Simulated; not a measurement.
**CH₆Si (singlet): correlated methods under varied settings at a displaced geometry (v2)**

Aim: run CH₆Si (singlet) at one geometry under a spread of methods and options, and see what each costs and gives.

Program: an electronic-structure code, Gaussian basis. Level of theory: the settings change from run to run. These are calculated values, not measurements.

9 further runs of the same task are left out: 1 that didn't finish, 8 set aside as unsound or not needed.

## 1. The system

The geometry is a PBE0/def2-TZVP stationary point (not a proven minimum) with its atoms shifted at random (size 0.100 Å).

8 atoms, charge 0, spin multiplicity 1.

Atoms are counted from 1 here; the program's logs count them from 0.

Bond lengths: Si1–C2 1.706 Å, Si1–H3 1.500 Å, Si1–H4 1.546 Å, Si1–H5 1.640 Å, C2–H6 1.252 Å, C2–H7 1.027 Å, C2–H8 1.108 Å. Angles: C2–Si1–H3 113.9°, C2–Si1–H4 110.0°, C2–Si1–H5 113.3°, H3–Si1–H4 108.3°, H3–Si1–H5 106.5°, H4–Si1–H5 104.3°, Si1–C2–H6 117.1°, Si1–C2–H7 115.8°, Si1–C2–H8 116.1°, H6–C2–H7 101.0°, H6–C2–H8 101.0°, H7–C2–H8 103.4°.

## 2. MP2 on RHF/cc-pVDZ

Contents of in.yaml:

```yaml
crystal:
  periodic: [false, false, false]
  atoms:
    - {symbol: Si, position_ang: [-0.549993, 0.002496, -0.000818]}
    - {symbol: C, position_ang: [1.156333, 0.019486, 0.009578]}
    - {symbol: H, position_ang: [-1.171320, 1.367840, 0.008235]}
    - {symbol: H, position_ang: [-1.077810, -0.779747, 1.223858]}
    - {symbol: H, position_ang: [-1.182454, -0.789703, -1.289751]}
    - {symbol: H, position_ang: [1.739132, -1.086261, -0.068443]}
    - {symbol: H, position_ang: [1.594589, 0.412138, 0.851648]}
    - {symbol: H, position_ang: [1.644057, 0.573995, -0.816887]}
basis:
  gaussian: {orbitals: cc-pVDZ, point_charges: [{charge: 1.00, position_ang: [6.440, 0.532, 0.768]}]}
magnetization: {spin_polarized: false}
correlation: {method: mp2, electrons: outside_noble_gas}
scf: {lower_state_search: off}
```

Started as:

```console
dft run in.yaml --threads 1 --pin off --events-out ev --progress --plain --max-ram 2393MiB
```

Output:

```text
Functional definition: HF
  name "HF"
  cite "Fock, Z. Phys. 61, 126 (1930) doi:10.1007/BF01340294"
  parent pbe
  exchange = exact_x
  correlation = 0
these checks for a lower state are left out or cut short: stability, starts, cluster_reference, orbital_swaps, neighbouring_geometries, increment
570 factors; integrals over basis functions are off by at most 1.4e-3 eV
mean field evaluation 1: about -8985.0983 eV, gradient 2.1e1 eV
mean field evaluation 2: about -8985.1003 eV, gradient 2.1e1 eV
mean field evaluation 4: about -8986.4700 eV, gradient 2.1e0 eV
mean field evaluation 8: about -8986.4894 eV, gradient 2.8e-4 eV
mean field -8986.48941746 eV, -330.2473948303 hartree, gradient 7.1e-7 eV, S^2 0.000000; 0 other end points of the search recorded, 0 dependent functions left out
6 core orbitals not correlated: weight in the atoms' cores, before any rotation towards them, 1.000 or more for the frozen orbitals, at most 0.000 for the correlated occupied ones
reference -8986.48941746 eV, -330.2473948303 hartree; 7, 7 occupied and 49, 49 virtual orbitals, 570 factors
second order -7.10802800 eV of doubles, -0.00000000 eV of singles
Total energy: -8993.59744546 eV, -330.5086100415 hartree
Checks for a lower state left out: stability, starts, cluster_reference, orbital_swaps, neighbouring_geometries, increment
```

Run time: 0.33 s. Hardware: 1 thread of Arm Neoverse V1, shared host.

## 3. BCCD on UHF/6-31G*

Changes to in.yaml since step 2:

```diff
@@ -12,5 +12,5 @@
 basis:
-  gaussian: {orbitals: cc-pVDZ, point_charges: [{charge: 1.00, position_ang: [6.440, 0.532, 0.768]}]}
-magnetization: {spin_polarized: false}
-correlation: {method: mp2, electrons: outside_noble_gas}
-scf: {lower_state_search: off}
+  gaussian: {orbitals: "6-31G*"}
+magnetization: {spin_polarized: true, initial_magnetization: 0}
+hamiltonian: {pseudopotentials: {relativity: none}}
+correlation: {method: bccd, electrons: valence}
```

Launched as before.

Output (excerpt; [...] marks lines left out):

```text
Functional definition: HF
  name "HF"
  cite "Fock, Z. Phys. 61, 126 (1930) doi:10.1007/BF01340294"
  parent pbe
[...]
499 factors; integrals over basis functions are off by at most 1.2e-3 eV
[...]
mean field -8986.00261317 eV, -330.2295051025 hartree, gradient 2.6e-6 eV, S^2 0.000000; 0 other end points of the search recorded, 0 dependent functions left out
6 core orbitals not correlated: weight in the atoms' cores, before any rotation towards them, 1.000 or more for the frozen orbitals, at most 0.000 for the correlated occupied ones
reference -8986.00261317 eV, -330.2295051025 hartree; 7, 7 occupied and 33, 33 virtual orbitals, 499 factors
second order -5.90134409 eV of doubles, -0.00000000 eV of singles
cycle   1  -6.61008387 eV  change   -7.1e-1 eV  update   6.9e-2
[...]
cycle   8  -6.92835585 eV  change   -1.1e-5 eV  update   9.6e-6
Total energy: -8992.93096902 eV, -330.4841174838 hartree
```

It took 1.2 s on 1 thread of Arm Neoverse V1, shared host.

From the report: ⟨S²⟩ of the determinant 0.000 (pure singlet: 0.00); correlation -6.9284 eV; largest double amplitude 0.04.

## 4. HF/cc-pVDZ

Changes to in.yaml since step 3:

```diff
@@ -12,5 +12,5 @@
 basis:
-  gaussian: {orbitals: "6-31G*"}
-magnetization: {spin_polarized: true, initial_magnetization: 0}
-hamiltonian: {pseudopotentials: {relativity: none}}
-correlation: {method: bccd, electrons: valence}
+  gaussian: {orbitals: cc-pVDZ}
+magnetization: {spin_polarized: false}
+hamiltonian: {xc: hf}
+output: {forces: true, orbitals: {seedname: orbitals}}
```

Same command.

Output (excerpt; [...] marks lines left out):

```text
Functional definition: HF
  name "HF"
  cite "Fock, Z. Phys. 61, 126 (1930) doi:10.1007/BF01340294"
  parent pbe
[...]
570 factors; integrals over basis functions are off by at most 1.4e-3 eV
[...]
mean field -8986.56685924 eV, -330.2502407633 hartree, gradient 4.0e-6 eV, S^2 0.000000; 0 other end points of the search recorded, 0 dependent functions left out
[...]
reference -8986.56685924 eV, -330.2502407633 hartree; 13, 13 occupied and 49, 49 virtual orbitals, 570 factors
Total energy: -8986.56685924 eV, -330.2502407633 hartree
Atom 0 at    -0.549993     0.002496    -0.000818 Å, force    -6.325489    -1.815183    -0.798163 eV/Å
Atom 1 at     1.156333     0.019486     0.009578 Å, force     6.906115    -3.615937    -2.947150 eV/Å
Atom 2 at    -1.171320     1.367840     0.008235 Å, force     0.208663    -0.147529     0.019146 eV/Å
Atom 3 at    -1.077810    -0.779747     1.223858 Å, force     0.274236     0.560017    -0.671364 eV/Å
Atom 4 at    -1.182454    -0.789703    -1.289751 Å, force     0.891496     1.059226     1.517059 eV/Å
Atom 5 at     1.739132    -1.086261    -0.068443 Å, force    -2.183025     2.894404     0.172622 eV/Å
Atom 6 at     1.594589     0.412138     0.851648 Å, force     0.804514     1.216383     2.549447 eV/Å
Atom 7 at     1.644057     0.573995    -0.816887 Å, force    -0.576511    -0.151381     0.158403 eV/Å
Dipole moment:     0.314213     0.088922     0.032620 e Å
```

Run time: 0.57 s. Hardware: 1 thread of Arm Neoverse V1, shared host.

## 5. CISD/cc-pVDZ

Changes to in.yaml since step 4:

```diff
@@ -13,4 +13,4 @@
   gaussian: {orbitals: cc-pVDZ}
-magnetization: {spin_polarized: false}
-hamiltonian: {xc: hf}
-output: {forces: true, orbitals: {seedname: orbitals}}
+correlation: {active_space: {ras: {orbitals: [7, 0, 49], electrons: 14, max_holes: 2, max_particles: 2}, fixed_orbitals: true}}
+accuracy: high
+output: {forces: true}
```

Launched as before.

Output (excerpt; [...] marks lines left out):

```text
Functional definition: HF
  name "HF"
  cite "Fock, Z. Phys. 61, 126 (1930) doi:10.1007/BF01340294"
  parent pbe
[...]
1488 factors; integrals over basis functions are off by at most 3.9e-9 eV
[...]
mean field -8986.56691783 eV, -330.2502429165 hartree, gradient 7.9e-9 eV, S^2 0.000000; 0 other end points of the search recorded, 0 dependent functions left out
reference -8986.56691783 eV, -330.2502429165 hartree; 13, 13 occupied and 49, 49 virtual orbitals, 1488 factors
state -8994.08249952 eV, -330.5264354493 hartree
[...]
Total energy: -8994.08249952 eV, -330.5264354493 hartree
Atom 0 at    -0.549993     0.002496    -0.000818 Å, force    -6.194407    -1.765083    -0.797175 eV/Å
Atom 1 at     1.156333     0.019486     0.009578 Å, force     6.307745    -3.661892    -2.960525 eV/Å
Atom 2 at    -1.171320     1.367840     0.008235 Å, force     0.190745    -0.146208     0.020369 eV/Å
Atom 3 at    -1.077810    -0.779747     1.223858 Å, force     0.263452     0.546374    -0.666067 eV/Å
Atom 4 at    -1.182454    -0.789703    -1.289751 Å, force     0.861583     1.035608     1.498300 eV/Å
Atom 5 at     1.739132    -1.086261    -0.068443 Å, force    -2.015591     2.706102     0.158539 eV/Å
Atom 6 at     1.594589     0.412138     0.851648 Å, force     0.991258     1.315665     2.781583 eV/Å
Atom 7 at     1.644057     0.573995    -0.816887 Å, force    -0.404786    -0.030567    -0.035024 eV/Å
Dipole moment:     0.307644     0.077605     0.027784 e Å
```

It took 13 s on 1 thread of Arm Neoverse V1, shared host; peak memory 0.51 GiB.

From the report: 167,728 determinants.

## 6. CCSD on RHF/cc-pVDZ

Changes to in.yaml since step 5:

```diff
@@ -12,5 +12,4 @@
 basis:
-  gaussian: {orbitals: cc-pVDZ}
-correlation: {active_space: {ras: {orbitals: [7, 0, 49], electrons: 14, max_holes: 2, max_particles: 2}, fixed_orbitals: true}}
-accuracy: high
-output: {forces: true}
+  gaussian: {orbitals: cc-pVDZ, point_charges: [{charge: -1.00, position_ang: [5.686, -0.552, 0.525]}]}
+magnetization: {spin_polarized: false}
+correlation: {method: ccsd, electrons: valence}
```

Same command.

Output (excerpt; [...] marks lines left out):

```text
Functional definition: HF
  name "HF"
  cite "Fock, Z. Phys. 61, 126 (1930) doi:10.1007/BF01340294"
  parent pbe
[...]
570 factors; integrals over basis functions are off by at most 1.4e-3 eV
[...]
mean field -8986.74365399 eV, -330.2567378505 hartree, gradient 9.8e-7 eV, S^2 0.000000; 0 other end points of the search recorded, 0 dependent functions left out
6 core orbitals not correlated: weight in the atoms' cores, before any rotation towards them, 1.000 or more for the frozen orbitals, at most 0.000 for the correlated occupied ones
reference -8986.74365399 eV, -330.2567378505 hartree; 7, 7 occupied and 49, 49 virtual orbitals, 570 factors
second order -7.10972261 eV of doubles, -0.00000000 eV of singles
cycle   1  -7.95811836 eV  change   -8.5e-1 eV  update   6.6e-2
[...]
cycle   8  -8.28404792 eV  change   -2.0e-6 eV  update   7.7e-6
Total energy: -8995.02770191 eV, -330.5611709964 hartree
```

Run time: 0.87 s. Hardware: 1 thread of Arm Neoverse V1, shared host.

From the report: correlation -8.2840 eV; T1 0.009; largest double amplitude 0.03.

## 7. CCSD on RHF/cc-pVDZ

Changes to in.yaml since step 6:

```diff
@@ -12,4 +12,4 @@
 basis:
-  gaussian: {orbitals: cc-pVDZ, point_charges: [{charge: -1.00, position_ang: [5.686, -0.552, 0.525]}]}
+  gaussian: {orbitals: cc-pVDZ}
 magnetization: {spin_polarized: false}
-correlation: {method: ccsd, electrons: valence}
+correlation: {method: ccsd, electrons: all}
```

Launched as before.

Output (excerpt; [...] marks lines left out):

```text
Functional definition: HF
  name "HF"
  cite "Fock, Z. Phys. 61, 126 (1930) doi:10.1007/BF01340294"
  parent pbe
[...]
570 factors; integrals over basis functions are off by at most 1.4e-3 eV
[...]
mean field -8986.56685924 eV, -330.2502407633 hartree, gradient 6.3e-7 eV, S^2 0.000000; 0 other end points of the search recorded, 0 dependent functions left out
reference -8986.56685924 eV, -330.2502407633 hartree; 13, 13 occupied and 49, 49 virtual orbitals, 570 factors
second order -7.39336144 eV of doubles, -0.00000000 eV of singles
cycle   1  -8.22938982 eV  change   -8.4e-1 eV  update   6.6e-2
[...]
cycle   7  -8.55765543 eV  change    2.1e-6 eV  update   3.2e-5
Total energy: -8995.12451467 eV, -330.5647287996 hartree
```

It took 1.5 s on 1 thread of Arm Neoverse V1, shared host.

From the report: correlation -8.5577 eV; T1 0.007; largest double amplitude 0.04.

## 8. All runs side by side

Where basis and cores are those of an earlier RCCSDT(Q)/cc-pVDZ run (-8995.0859 eV), and the state is the same kind, the miss against it is given.

| level | correlated | functions | energy (eV) | from RCCSDT(Q) (meV) | time |
| --- | --- | --- | --- | --- | --- |
| MP2 on RHF/cc-pVDZ (beside a point charge) | outside noble gas | 62 | -8993.5974 |  | 0.33 s |
| BCCD on UHF/6-31G* | valence | 46 | -8992.9310 |  | 1.2 s |
| HF/cc-pVDZ |  | 62 | -8986.5669 | 8519.0 | 0.57 s |
| CISD/cc-pVDZ | outside noble gas | 62 | -8994.0825 | 1003.4 | 13 s |
| CCSD on RHF/cc-pVDZ (beside a point charge) | valence | 62 | -8995.0277 |  | 0.87 s |
| CCSD on RHF/cc-pVDZ | all | 62 | -8995.1245 |  | 1.5 s |

## 9. Results

| quantity | value |
| --- | --- |
| runs | 6 |
| quickest | MP2 on RHF/cc-pVDZ (beside a point charge), 0.33 s |
| slowest | CISD/cc-pVDZ, 13 s |

In words: Total energies in different bases, with other cores or another treatment of relativity can't be set against each other. CISD/cc-pVDZ took 38 times as long as MP2 on RHF/cc-pVDZ (beside a point charge); the jobs differ in more than the method. Hartree-Fock, CASSCF and CASCI lack dynamic correlation by design.
